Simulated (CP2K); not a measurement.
# SF4 (SMILES FS(F)(F)F) at PBE/6-311+G(d,p)

What is the energy change on altering one bond length of SF4 at PBE/6-311+G**? 

Program for the calculation: CP2K 2026.2.

1 further run of the same task is left out (set aside as unsound or not needed).

**Measured values to compare with.**

NIST CCCBDB quotes, for the gas: dipole moment 0.63 D.

The runs below are set against these values where they give the same quantity.

### Step 1. The molecule

SF4: 5 atoms, total charge 0, spin state singlet. As SMILES, `FS(F)(F)F`. The shape is that of a PBE0-D4/def2-TZVP optimisation.

Bond lengths: F1–S2 1.553 Å, S2–F3 1.649 Å, S2–F4 1.649 Å, S2–F5 1.553 Å. Angles: F1–S2–F3 87.6°, F1–S2–F4 87.6°, F1–S2–F5 101.3°, F3–S2–F4 172.5°, F3–S2–F5 87.6°, F4–S2–F5 87.6°.

### Step 2. The energy at PBE/6-311+G(d,p)

The input, molecule.xyz:

```xyz
5

F     -0.561200    -0.228000     1.172800
S      0.064000    -0.357400    -0.243000
F      1.536700    -0.462000     0.491400
F     -1.440100    -0.077300    -0.858200
F      0.400600     1.124600    -0.563100
```

The input, run.inp:

```
&FORCE_EVAL
  METHOD Quickstep
  &DFT
    BASIS_SET_FILE_NAME ./6_311pgss.basis
    POTENTIAL_FILE_NAME POTENTIAL
    CHARGE 0
    MULTIPLICITY 1
    &QS
      METHOD GAPW
      EPS_DEFAULT 1.0E-10
    &END
    &MGRID
      CUTOFF 280
      REL_CUTOFF 50
      NGRIDS 4
    &END
    &POISSON
      PERIODIC NONE
      POISSON_SOLVER MULTIPOLE
    &END
    &SCF
      SCF_GUESS ATOMIC
      EPS_SCF 1.0E-07
      MAX_SCF 150
      ADDED_MOS 5
      &DIAGONALIZATION
        ALGORITHM STANDARD
      &END
      &MIXING
        METHOD PULAY_MIXING
        ALPHA 0.2
        NBUFFER 8
      &END
    &END
    &XC
      &XC_FUNCTIONAL
        &GGA_X_PBE
        &END
        &GGA_C_PBE
        &END
      &END
    &END
    &PRINT
      &MOMENTS
        PERIODIC F
        REFERENCE COM
        MAX_MOMENT 1
      &END
      &MO ON
        ENERGIES T
        OCCUPATION_NUMBERS T
        NDIGITS 6
        &EACH
          QS_SCF 0
        &END
        ADD_LAST NUMERIC
      &END
      &LOWDIN ON
      &END
      &HIRSHFELD OFF
      &END
    &END
  &END
  &SUBSYS
    &CELL
      ABC [angstrom] 11.6 10.2 10.6
      PERIODIC NONE
    &END
    &TOPOLOGY
      COORD_FILE_NAME molecule.xyz
      COORD_FILE_FORMAT XYZ
      &CENTER_COORDINATES
      &END
    &END
    &KIND F
      BASIS_SET 6-311pGss
      POTENTIAL ALL
      LEBEDEV_GRID 194
      RADIAL_GRID 100
    &END
    &KIND S
      BASIS_SET 6-311pGss
      POTENTIAL ALL
      LEBEDEV_GRID 194
      RADIAL_GRID 100
    &END
  &END
&END

&GLOBAL
  PROJECT_NAME run
  RUN_TYPE ENERGY
  PRINT_LEVEL MEDIUM
&END
```

The run is started by

```console
$ OMP_NUM_THREADS=1 cp2k.psmp run.inp > run.out
```

Standard output:

```text
CP2K| version string:                                       CP2K version 2026.2
[...]
 GLOBAL| Method name                                                        CP2K
[...]
 GLOBAL| Run type                                                         ENERGY
[...]
 DFT| Spin restricted Kohn-Sham (RKS) calculation                            RKS
 DFT| Multiplicity                                                             1
[...]
 DFT| Charge                                                                   0
[...]
 FUNCTIONAL| GGA_X_PBE:
[...]
 FUNCTIONAL| GGA_C_PBE:
[...]
 QS| Method:                                                                GAPW
[...]
 QS| Density cutoff [a.u.]:                                                140.0
[...]
 QS| Relative density cutoff [a.u.]:                                        25.0
[...]
                             - Atoms:                                          5
[...]
                             - Spherical basis functions:                    118
[...]
 Number of electrons:                                                         52
[...]
     1 NoMix/Diag. 0.20E+00    1.2     0.75314921      -798.0386538919 -7.98E+02
[...]
    30 Pulay/Diag. 0.20E+00    1.3     0.00000009      -797.0817755197  4.92E-07
  *** SCF run converged in    30 steps ***
[...]
  Overlap energy of the core charge distribution:               0.00000006004242
  Self energy of the core charge distribution:               -590.19705086803276
  Core Hamiltonian energy:                                   -246.50583834730193
  Hartree energy:                                              83.60600077349868
  Exchange-correlation energy:                                -21.61699132433575
[...]
                     Mulliken Population Analysis
 #  Atom  Element  Kind  Atomic population                           Net charge
       1     F        1          9.145250                             -0.145250
       2     S        2         15.376280                              0.623720
       3     F        1          9.166660                             -0.166660
       4     F        1          9.166671                             -0.166671
       5     F        1          9.145139                             -0.145139
 # Total charge                             52.000000                 -0.000000
[...]
  Dipole moment [Debye]
    X=  0.1169211E+00 Y= -0.6455171E+00 Z= -0.4413765E+00  Total=      0.7906808
 ENERGY| Total FORCE_EVAL ( QS ) energy [hartree]           -797.081775519693224
[...]
```

It took 36 s on 1 thread of AMD EPYC 9R14 (Zen 4), shared host; peak memory 1.1 GiB.

### Step 3. The distorted shape

The input, calc.inp:

```
&GLOBAL
 PROJECT_NAME calc
 RUN_TYPE ENERGY
 PRINT_LEVEL MEDIUM
&END GLOBAL

&FORCE_EVAL
 METHOD QS
 &DFT
  BASIS_SET_FILE_NAME ./6_311pgss.basis
  POTENTIAL_FILE_NAME POTENTIAL
  ! Quickstep
  &QS
   METHOD GAPW
   EPS_DEFAULT 1.0E-10
  &END QS
  &MGRID
   CUTOFF 280
   REL_CUTOFF 50
   NGRIDS 4
  &END MGRID
  ! no periodic images
  &POISSON
   PERIODIC NONE
   POISSON_SOLVER MULTIPOLE
  &END POISSON
  ! SCF settings
  &SCF
   SCF_GUESS ATOMIC
   EPS_SCF 1.0E-07
   MAX_SCF 100
   ADDED_MOS 10
   &DIAGONALIZATION
    ALGORITHM STANDARD
   &END DIAGONALIZATION
   &MIXING
    METHOD DIRECT_P_MIXING
    ALPHA 0.4
   &END MIXING
  &END SCF
  &XC
   &XC_FUNCTIONAL
    &GGA_X_PBE
    &END GGA_X_PBE
    &GGA_C_PBE
    &END GGA_C_PBE
   &END XC_FUNCTIONAL
  &END XC
  ! extra output
  &PRINT
   &MOMENTS
    PERIODIC F
    REFERENCE COM
    MAX_MOMENT 1
   &END MOMENTS
   &MO ON
    ENERGIES T
    OCCUPATION_NUMBERS T
    NDIGITS 6
    &EACH
     QS_SCF 0
    &END EACH
    ADD_LAST NUMERIC
   &END MO
   &LOWDIN ON
   &END LOWDIN
   &HIRSHFELD OFF
   &END HIRSHFELD
   &MO_MOLDEN ON
    NDIGITS 8
   &END MO_MOLDEN
  &END PRINT
 &END DFT
 &SUBSYS
  ! box in angstrom
  &CELL
   ABC 11.6 10.4 10.6
   PERIODIC NONE
  &END CELL
  &COORD
   F      5.190500     4.529528     6.315500
   S      5.815700     4.400128     4.899700
   F      7.288400     4.295528     5.634100
   F      4.311600     4.680228     4.284500
   F      6.202800     6.104472     4.531575
  &END COORD
  &KIND F
   BASIS_SET 6-311pGss
   POTENTIAL ALL
   LEBEDEV_GRID 194
   RADIAL_GRID 100
  &END KIND
  &KIND S
   BASIS_SET 6-311pGss
   POTENTIAL ALL
   LEBEDEV_GRID 194
   RADIAL_GRID 100
  &END KIND
 &END SUBSYS
&END FORCE_EVAL
```

The run is started by

```console
$ OMP_NUM_THREADS=1 cp2k.psmp -i calc.inp > calc.out 2>&1
```

Standard output:

```text
CP2K| version string:                                       CP2K version 2026.2
[...]
 GLOBAL| Method name                                                        CP2K
[...]
 GLOBAL| Run type                                                         ENERGY
[...]
 DFT| Spin restricted Kohn-Sham (RKS) calculation                            RKS
 DFT| Multiplicity                                                             1
[...]
 DFT| Charge                                                                   0
[...]
 FUNCTIONAL| GGA_X_PBE:
[...]
 FUNCTIONAL| GGA_C_PBE:
[...]
 QS| Method:                                                                GAPW
[...]
 QS| Density cutoff [a.u.]:                                                140.0
[...]
 QS| Relative density cutoff [a.u.]:                                        25.0
[...]
                             - Atoms:                                          5
[...]
                             - Spherical basis functions:                    118
[...]
 Number of electrons:                                                         52
[...]
     1 P_Mix/Diag. 0.40E+00    1.2     0.73158205      -797.8150103317 -7.98E+02
[...]
    22 DIIS/Diag.  0.11E-06    1.1     0.00000004      -797.0784470336 -1.14E-12
  *** SCF run converged in    22 steps ***
[...]
  Overlap energy of the core charge distribution:               0.00000003220933
  Self energy of the core charge distribution:               -590.19705086803276
  Core Hamiltonian energy:                                   -246.85258424673597
  Hartree energy:                                              83.84040759275894
  Exchange-correlation energy:                                -21.51890551768458
[...]
                     Mulliken Population Analysis
 #  Atom  Element  Kind  Atomic population                           Net charge
       1     F        1          9.112567                             -0.112567
       2     S        2         15.386441                              0.613559
       3     F        1          9.131079                             -0.131079
       4     F        1          9.131096                             -0.131096
       5     F        1          9.238817                             -0.238817
 # Total charge                             52.000000                 -0.000000
[...]
  Dipole moment [Debye]
    X= -0.1666564E+00 Y= -0.1681031E+01 Z= -0.1099719E+00  Total=      1.6928472
 ENERGY| Total FORCE_EVAL ( QS ) energy [hartree]           -797.078447033593193
[...]
```

Wall time 26 s (1 thread of AMD EPYC 9R14 (Zen 4), shared host); peak memory 0.71 GiB.

### Step 4. Outcome

Level: PBE/6-311+G**.

| quantity | value |
| --- | --- |
| first shape: total energy | -797.08178 Eh |
| first shape: dipole moment | 0.79 D |
| first shape: HOMO energy | -8.57 eV |
| first shape: LUMO energy | -3.38 eV |
| first shape: HOMO–LUMO gap | 5.19 eV |
| distorted shape: total energy | -797.07845 Eh |
| distorted shape: dipole moment | 1.69 D |
| distorted shape: HOMO energy | -8.94 eV |
| distorted shape: LUMO energy | -4.71 eV |
| distorted shape: HOMO–LUMO gap | 4.23 eV |
| energy change with the S2–F5 bond stretched from 1.553 to 1.786 Å | 0.091 eV |

**Reading.** With the S2–F5 bond stretched from 1.553 to 1.786 Å the energy rises by 0.09 eV (8.7 kJ/mol). The first shape isn't relaxed at this level, so the change isn't measured from a minimum. Experiment gives 0.63 D for the dipole moment (NIST CCCBDB), so the computed value is 0.16 D (26 %) too high.
